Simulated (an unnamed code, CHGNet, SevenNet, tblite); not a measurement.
**TA phonon frequency at L of zinc-blende CuI: levels of theory against measurement**

Reference value: 45 cm⁻¹ (measured, 9 K, zero-point motion not removed; as tabulated in arXiv:2305.18931).

```
level (code)       value (cm⁻¹)  cell (Å³/atom)  difference (%)
-----------------  ------------  --------------  --------------
GFN1-xTB (tblite)            45           29.75             0.0
GFN2-xTB (tblite)            36           27.68             -20
CHGNet-r²SCAN                21           27.21             -53
SevenNet-0                   39           27.73           -13.3
LDA (unnamed code)                 39           25.18           -13.3
PBE (unnamed code)                 37           28.08           -17.8
r²SCAN (unnamed code)              37           27.31           -17.8
```

Leaving aside GFN2-xTB (imaginary modes in this run): Of the ranked levels GFN1-xTB (0.0 %) comes nearest. Farthest off among them: CHGNet-r²SCAN (-53 %). Of the ranked levels only GFN1-xTB lands within 5 %.

The reference isn't brought to a static lattice, while the calculations are for one, so the differences are not the levels' errors alone.  GFN1-xTB, GFN2-xTB: the method was fitted mainly to molecules. GFN1-xTB, GFN2-xTB: the run uses a supercell at the zone centre in place of a k mesh. Each level is taken at its own relaxed cell, except GFN2-xTB, whose cell stayed at its starting size, so its frequency and imaginary modes may not be those of its own minimum. Cutoffs and k meshes differ between the levels. The unnamed code's density-functional and Hartree–Fock values are scalar-relativistic unless marked +SOC, with PAW data made under PBE.

Machine-learned potentials (CHGNet-r²SCAN, SevenNet-0) are trained on DFT data: a solid inside that data is no test of them.

Differences are worked out from the printed values.

The unnamed code is a first-principles code.
